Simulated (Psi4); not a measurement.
# CO (carbon monoxide): M06-L/aug-cc-pVTZ

Aim: the energy change on altering one bond length of CO (carbon monoxide) at M06-L/aug-cc-pVTZ, from 2 runs. 

The results are computed with Psi4 1.11.

2 further runs of the same task are left out: 2 set aside as unsound or not needed.

**The experiment to reproduce.**

NIST CCCBDB quotes, for the gas: dipole moment 0.11 D.

The results are compared with them further down.

**1. The molecule**

CO: 2 atoms, total charge 0, spin state singlet. SMILES: `[C-]#[O+]`. Geometry: relaxed at PBE0-D4/def2-TZVP.

Bond lengths: C1–O2 1.123 Å.

**2. Energy and forces at M06-L/aug-cc-pVTZ**

Input file co.dat:

```
memory 1600 mb

molecule system {
  0 1
  C      0.479900    -0.155100     0.247200
  O     -0.479900     0.155100    -0.247200
  units angstrom
  symmetry c1
}

set reference rks
set puream true
set e_convergence 1e-09
set d_convergence 1e-08
set scf_type pk
set dft_radial_points 99
set dft_spherical_points 590

e_tot, wfn = gradient("m06-l/aug-cc-pVTZ", return_wfn=True)
oeprop(wfn, "QUADRUPOLE", "MAYER_INDICES", "WIBERG_LOWDIN_INDICES", title="M06-L")
print_variables()
```

Run with:

```console
$ psi4 co.dat co.out -n 1
```

co.out, shortened:

```text
[...]
  Running in c1 symmetry.
[...]
  Nuclear repulsion =   22.611783293223233
[...]
  Multiplicity = 1
[...]
  Nalpha       = 7
  Nbeta        = 7
[...]
    Number of basis functions: 92
[...]
   @RKS iter   1:  -113.26533225415395   -4.25522e-01   4.96937e-03 ADIIS/DIIS
[...]
   @RKS iter  10:  -113.33717723451974   -3.35376e-12   4.75337e-09 DIIS
[...]
    Orbital Energies [Eh]
    ---------------------
    Doubly Occupied:
       1A    -19.073554     2A    -10.155894     3A     -1.132175
       4A     -0.537672     5A     -0.445191     6A     -0.445191
       7A     -0.339052
[...]
  @RKS Final Energy:  -113.33717723451974
   => Energetics <=
    Nuclear Repulsion Energy =             22.6117832932232332
    One-Electron Energy =                -198.6066583528999843
    Two-Electron Energy =                  76.5549149649852438
    DFT Exchange-Correlation Energy =     -13.8972171398282356
    Empirical Dispersion Energy =           0.0000000000000000
    VV10 Nonlocal Energy =                  0.0000000000000000
    Total Energy =                       -113.3371772345197428
[...]
  -Total Gradient:
     Atom            X                  Y                   Z
    ------   -----------------  -----------------  -----------------
       1       -0.000000000000     0.000000000000    -0.013123933668
       2        0.000000000000    -0.000000000000     0.013141111129
[...]
 Multipole Moments:
 ------------------------------------------------------------------------------------
     Multipole            Electronic (a.u.)      Nuclear  (a.u.)        Total (a.u.)
 ------------------------------------------------------------------------------------
 L = 1.  Multiply by 2.5417464519 to convert [e a0] to [Debye]
 Dipole X            :         -0.0000000            0.0000000           -0.0000000
 Dipole Y            :          0.0000000            0.0000000            0.0000000
 Dipole Z            :         -0.0729911           -0.0023137           -0.0753047
 Magnitude           :                                                    0.0753047
 L = 2.  Multiply by 1.3450342976 to convert [e a0^2] to [Debye ang]
 Quadrupole XX       :         -7.4755676            0.0000000           -7.4755676
 Quadrupole XY       :         -0.0000000            0.0000000           -0.0000000
[...]
```

Wall time 22 s (1 thread of Intel Xeon Platinum 8259CL at 2.50GHz (Skylake/Cascade Lake), shared host); peak memory 0.74 GiB.

**3. The distorted shape at the same level**

Input file co.json:

```json
{
  "schema_name": "qcschema_input",
  "schema_version": 1,
  "molecule": {
    "schema_name": "qcschema_molecule",
    "schema_version": 2,
    "symbols": ["C", "O"],
    "geometry": [2.35789443, -0.76205285, 1.21456855, -0.90687957, 0.29309652, -0.4671403],
    "molecular_charge": 0,
    "molecular_multiplicity": 1,
    "fix_symmetry": "c1",
    "fix_com": true,
    "fix_orientation": true
  },
  "driver": "gradient",
  "model": {
    "method": "m06-l",
    "basis": "aug-cc-pVTZ"
  },
  "keywords": {
    "reference": "rks",
    "puream": true,
    "e_convergence": 1e-09,
    "d_convergence": 1e-08,
    "scf_type": "pk",
    "dft_radial_points": 99,
    "dft_spherical_points": 590,
    "scf_properties": ["LOWDIN_CHARGES", "DIPOLE", "QUADRUPOLE"]
  }
}
```

Run with:

```console
$ psi4 --qcschema co.json -n 1 --memory 1600MB
```

stdout, shortened:

```text
[...]
  Running in c1 symmetry.
[...]
  Nuclear repulsion =   12.562073422163358
[...]
  Multiplicity = 1
[...]
  Nalpha       = 7
  Nbeta        = 7
[...]
    Number of basis functions: 92
[...]
   @RKS iter   1:  -112.32818936272179   -1.49675e-01   1.18970e-02 ADIIS/DIIS
[...]
   @RKS iter  14:  -112.98270650290256   -5.68434e-12   8.76731e-09 DIIS
[...]
    Orbital Energies [Eh]
    ---------------------
    Doubly Occupied:
       1A    -19.053328     2A    -10.302879     3A     -0.884359
       4A     -0.587688     5A     -0.322700     6A     -0.288168
       7A     -0.288168
[...]
  @RKS Final Energy:  -112.98270650290256
   => Energetics <=
    Nuclear Repulsion Energy =             12.5620734221633583
    One-Electron Energy =                -178.8863420463032696
    Two-Electron Energy =                  66.8106395097686914
    DFT Exchange-Correlation Energy =     -13.4690773885313444
    Empirical Dispersion Energy =           0.0000000000000000
    VV10 Nonlocal Energy =                  0.0000000000000000
    Total Energy =                       -112.9827065029025590
[...]
 Multipole Moments:
 ------------------------------------------------------------------------------------
     Multipole            Electronic (a.u.)      Nuclear  (a.u.)        Total (a.u.)
 ------------------------------------------------------------------------------------
 L = 1.  Multiply by 2.5417464519 to convert [e a0] to [Debye]
 Dipole X            :         -6.0433785            6.8923300            0.8489515
 Dipole Y            :          1.9531705           -2.2275449           -0.2743745
 Dipole Z            :         -3.1129878            3.5502889            0.4373011
 Magnitude           :                                                    0.9935956
 L = 2.  Multiply by 1.3450342976 to convert [e a0^2] to [Debye ang]
 Quadrupole XX       :        -46.8285692           39.9374413           -6.8911279
 Quadrupole XY       :         12.4160851          -12.9074670           -0.4913819
[...]
  -Total Gradient:
     Atom            X                  Y                   Z
    ------   -----------------  -----------------  -----------------
       1        0.134099683919    -0.043339966872     0.069075723229
       2       -0.134100015722     0.043340074108    -0.069075894143
[...]
```

The result, in JSON:

```text
{
 "driver": "gradient",
 "model": {
  "method": "m06-l",
  "basis": "aug-cc-pVTZ"
 },
 "success": true,
 "return_result": [0.13409968391930827, -0.04333996687209292, 0.06907572322900613, -0.1341000157217926, 0.043340074107945506, -0.06907589414284135],
 "properties": {
  "calcinfo_nbasis": 92,
  "calcinfo_nmo": 92,
  "calcinfo_nalpha": 7,
  "calcinfo_nbeta": 7,
  "calcinfo_natom": 2,
  "nuclear_repulsion_energy": 12.562073422163358,
  "return_energy": -112.98270650290256,
  "return_gradient": [0.13409968391930827, -0.04333996687209292, 0.06907572322900613, -0.1341000157217926, 0.043340074107945506, -0.06907589414284135],
  "scf_one_electron_energy": -178.88634204630327,
  "scf_two_electron_energy": 66.81063950976869,
  "scf_xc_energy": -13.469077388531344,
  "scf_dipole_moment": [0.8489514919673669, -0.27437446877181193, 0.4373010925907961],
  "scf_total_energy": -112.98270650290256,
  "scf_total_gradient": [0.13409968391930827, -0.04333996687209292, 0.06907572322900613, -0.1341000157217926, 0.043340074107945506, -0.06907589414284135],
  "scf_iterations": 14
 }
}
```

Wall time 26 s (1 thread of Intel Xeon Platinum 8259CL at 2.50GHz (Skylake/Cascade Lake), shared host); peak memory 0.73 GiB.

**4. Outcome**

At M06-L/aug-cc-pVTZ:

| quantity | value |
| --- | --- |
| first shape: total energy | -113.33718 Eh |
| first shape: dipole moment | 0.19 D |
| first shape: HOMO energy | -9.23 eV |
| first shape: LUMO energy | -1.50 eV |
| first shape: HOMO–LUMO gap | 7.73 eV |
| first shape: largest force on an atom | 0.676 eV/Å |
| distorted shape: total energy | -112.98271 Eh |
| distorted shape: dipole moment | 2.53 D |
| distorted shape: HOMO energy | -7.84 eV |
| distorted shape: LUMO energy | -6.08 eV |
| distorted shape: HOMO–LUMO gap | 1.76 eV |
| distorted shape: largest force on an atom | 8.071 eV/Å |
| energy change with the C1–O2 bond stretched from 1.123 to 2.022 Å | 9.646 eV |

**Reading.** With the C1–O2 bond stretched from 1.123 to 2.022 Å the energy rises by 9.65 eV (222 kcal/mol). The first shape isn't relaxed at this level, so the change isn't measured from a minimum. A restricted reference can't describe the breaking bond well at this length. The largest force (first shape) is 0.68 eV/Å: the shape isn't a stationary point for this species at this level. The measured dipole moment is 0.11 D (NIST CCCBDB); the computed value is 0.08 D (74 %) too high.
